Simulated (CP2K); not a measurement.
# r2SCAN/TZV2P-MOLOPT-SCAN-GTH (core potential) run of OCS (carbonyl sulfide)

Aim: a single-point energy of OCS (carbonyl sulfide). 

Program for the calculation: CP2K 2026.2.

**The experiment to reproduce.**

From NIST CCCBDB, for the gas: dipole moment 0.71 D.

The results are compared with them further down.

**1. The system as given**

OCS: 3 atoms, total charge 0, spin state singlet. SMILES: `O=C=S`. The coordinates come from a PBE0-D4/def2-TZVP relaxation.

Bond lengths: O1–C2 1.152 Å, C2–S3 1.558 Å. Angles: O1–C2–S3 180.0°.

**2. A single-point energy at r2SCAN/TZV2P-MOLOPT-SCAN-GTH (core potential)**

The input, molecule.xyz:

```xyz
3

O      0.921990     0.684410     0.582150
C      0.096740     0.071800     0.061080
S     -1.018720    -0.756210    -0.643230
```

The input, qs.inp:

```
&GLOBAL
   PROJECT_NAME qs
   RUN_TYPE ENERGY
   PRINT_LEVEL MEDIUM
&END GLOBAL

&FORCE_EVAL
   METHOD QS
   &DFT
      BASIS_SET_FILE_NAME BASIS_MOLOPT_UZH
      POTENTIAL_FILE_NAME POTENTIAL_UZH
      CHARGE 0
      MULTIPLICITY 1
      ! Quickstep
      &QS
         METHOD GPW
         EPS_DEFAULT 1.0E-10
      &END QS
      ! real-space grids
      &MGRID
         CUTOFF 550
         REL_CUTOFF 50
         NGRIDS 4
      &END MGRID
      &POISSON
         PERIODIC NONE
         POISSON_SOLVER MULTIPOLE
      &END POISSON
      &SCF
         SCF_GUESS ATOMIC
         EPS_SCF 1.0E-06
         MAX_SCF 100
         ADDED_MOS 3
         &DIAGONALIZATION
            ALGORITHM STANDARD
         &END DIAGONALIZATION
         &MIXING
            METHOD DIRECT_P_MIXING
            ALPHA 0.4
         &END MIXING
      &END SCF
      &XC
         &XC_FUNCTIONAL
            &MGGA_X_R2SCAN
            &END MGGA_X_R2SCAN
            &MGGA_C_R2SCAN
            &END MGGA_C_R2SCAN
         &END XC_FUNCTIONAL
      &END XC
      &PRINT
         &MOMENTS
            PERIODIC F
            REFERENCE COM
            MAX_MOMENT 1
         &END MOMENTS
         &MO ON
            ENERGIES T
            OCCUPATION_NUMBERS T
            NDIGITS 6
            &EACH
               QS_SCF 0
            &END EACH
            ADD_LAST NUMERIC
         &END MO
         &HIRSHFELD OFF
         &END HIRSHFELD
      &END PRINT
   &END DFT
   &SUBSYS
      &CELL
         ABC [angstrom] 8.9 8.4 8.2
         PERIODIC NONE
      &END CELL
      &TOPOLOGY
         COORD_FILE_NAME molecule.xyz
         COORD_FILE_FORMAT XYZ
         &CENTER_COORDINATES
         &END CENTER_COORDINATES
      &END TOPOLOGY
      &KIND O
         BASIS_SET TZV2P-MOLOPT-SCAN-GTH-q6
         POTENTIAL GTH-SCAN-q6
      &END KIND
      &KIND C
         BASIS_SET TZV2P-MOLOPT-SCAN-GTH-q4
         POTENTIAL GTH-SCAN-q4
      &END KIND
      &KIND S
         BASIS_SET TZV2P-MOLOPT-SCAN-GTH-q6
         POTENTIAL GTH-SCAN-q6
      &END KIND
   &END SUBSYS
&END FORCE_EVAL
```

Started as:

```bash
$ OMP_NUM_THREADS=1 cp2k.psmp qs.inp > qs.out
```

Log:

```text
CP2K| version string:                                       CP2K version 2026.2
[...]
 GLOBAL| Method name                                                        CP2K
[...]
 GLOBAL| Run type                                                         ENERGY
[...]
 DFT| Spin restricted Kohn-Sham (RKS) calculation                            RKS
 DFT| Multiplicity                                                             1
[...]
 DFT| Charge                                                                   0
[...]
 FUNCTIONAL| MGGA_X_R2SCAN:
[...]
 FUNCTIONAL| MGGA_C_R2SCAN:
[...]
 QS| Method:                                                                 GPW
[...]
 QS| Density cutoff [a.u.]:                                                275.0
[...]
 QS| Relative density cutoff [a.u.]:                                        25.0
[...]
                             - Atoms:                                          3
[...]
                             - Spherical basis functions:                     87
[...]
 Number of electrons:                                                         16
[...]
     1 P_Mix/Diag. 0.40E+00    1.3     0.51788578       -31.7452067485 -3.17E+01
[...]
    14 DIIS/Diag.  0.35E-06    1.4     0.00000029       -31.8942112798 -6.86E-11
  *** SCF run converged in    14 steps ***
[...]
  Overlap energy of the core charge distribution:               0.00000165883090
  Self energy of the core charge distribution:                -80.36326089386340
  Core Hamiltonian energy:                                     21.28575897849079
  Hartree energy:                                              34.56479866873687
  Exchange-correlation energy:                                 -7.38150969199652
  Total energy:                                               -31.89421127980136
[...]
                     Mulliken Population Analysis
 #  Atom  Element  Kind  Atomic population                           Net charge
       1     O        1          6.172416                             -0.172416
       2     C        2          3.563656                              0.436344
       3     S        3          6.263928                             -0.263928
 # Total charge                             16.000000                 -0.000000
[...]
  Dipole moment [Debye]
    X= -0.5260192E+00 Y= -0.3891871E+00 Z= -0.3308407E+00  Total=      0.7332247
 ENERGY| Total FORCE_EVAL ( QS ) energy [hartree]            -31.894211279801365
[...]
```

Wall time 21 s (1 thread of Arm Neoverse V2, shared host); peak memory 0.81 GiB.

**3. What came out**

Level: r2SCAN/TZV2P-MOLOPT-SCAN-GTH (core potential).

| quantity | value |
| --- | --- |
| total energy | -31.89421 Eh |
| dipole moment | 0.73 D |
| HOMO energy | -7.69 eV |
| LUMO energy | -1.53 eV |
| HOMO–LUMO gap | 6.16 eV |

The measured dipole moment is 0.71 D (NIST CCCBDB); the computed value is 0.02 D (3 %) too high.
